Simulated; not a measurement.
# MgSe: computed property card

MgSe:
Space group Fm-3m (No. 225); a = b = c = 5.449 Å, α = β = γ = 90.00°

```csv
atom,site,symmetry,x,y,z
Se,4a,m-3m,0.0000,0.0000,0.0000
Mg,4b,m-3m,0.5000,0.5000,0.5000
```
(The calculation used a cell of 2 atoms; values per cell refer to that cell.)

Space group Fm-3m (No. 225), rock salt; conventional cell a = 5.4495 Å, b = 5.4495 Å, c = 5.4495 Å, α = 90.00°, β = 90.00°, γ = 90.00°.

Method: the unnamed program at the PBEsol level (PAW). Structure relaxed to zero pressure with the same functional. Other levels are named where they apply.

### Cell and energy

- Volume per atom: 20.23 Å³
- Density: 4.24 g/cm³
- Formation energy from the elements (no fitted shifts): -1.26 eV/atom

### Electronic structure

Band gap: 1.78 eV (indirect)
Valence-band maximum: at Γ
Conduction-band minimum: at X (3 equivalent valleys)
Smallest direct gap on the standard path: 2.50 eV
Electron effective mass: 0.23, 0.23, 0.49 mₑ (principal values)
Electron effective mass with spin–orbit coupling: 0.23, 0.23, 0.49 mₑ (principal values)
Hole effective mass, band 1 of 3 at the edge: 0.78 along [100], 2.1 along [111] (mₑ)
Hole effective mass, band 2 of 3 at the edge: 0.78 along [100], 0.78 along [110], 2.1 along [111] (mₑ)
Hole effective mass, band 3 of 3 at the edge: 0.16 along [100], 0.13 along [110], 0.13 along [111] (mₑ)
Hole effective mass with spin–orbit coupling, band 1 of 2 at the edge: 0.75 along [100], 1.5 along [110], 2.1 along [111] (mₑ)
Hole effective mass with spin–orbit coupling, band 2 of 2 at the edge: 0.20 along [100], 0.18 along [110], 0.17 along [111] (mₑ)
HSE06 gap on the PBEsol cell: 2.68 eV
Gap with spin–orbit coupling: 1.64 eV

### Mechanics

* **Bulk modulus (Birch–Murnaghan fit)**: 64.7 GPa
* **Pressure derivative B′**: 4.1
* **Elastic constants (relaxed ions, GPa)**: C11 = 127, C12 = 33.9, C44 = 43.0
* **Mechanical stability**: stable (all eigenvalues of C positive)
* **Hill bulk and shear moduli**: 64.8 and 44.3 GPa
* **Young's modulus**: 108 GPa
* **Poisson's ratio**: 0.22
* **Debye temperature from the elastic constants**: 391 K

### Dielectric response

* **Electronic dielectric constant ε∞ (DFPT)**: 6.69
* **Born charges (a third of the trace)**: Se -2.43, Mg +2.43 e

Measured values beside these (the calculation is for a static lattice, so differences also hold thermal and zero-point effects unless the basis says static lattice):

```tsv
quantity	measured	PBEsol	basis and source
a (Å)	5.460	5.449	room temperature; as given in M J Lucero, T M Henderson, G E Scuseria, Journal of Physics Condensed Matter (2012), arXiv:1111.4515
ΔH_f (eV/atom)	-1.52	-1.26	room temperature; 298 K; as given in Yubo Zhang, Daniil A. Kitchaev, Julia Yang et al., npj Computational Materials (2018), doi:10.1038/s41524-018-0065-z
```

The cell was relaxed with PBEsol under the symmetry of its start. The references are the lowest solids computed at this level, not always the standard phases. Scalar-relativistic: spin–orbit coupling is off unless named, which matters more the heavier the elements.

Potentials: the later of the program's two PAW sets.
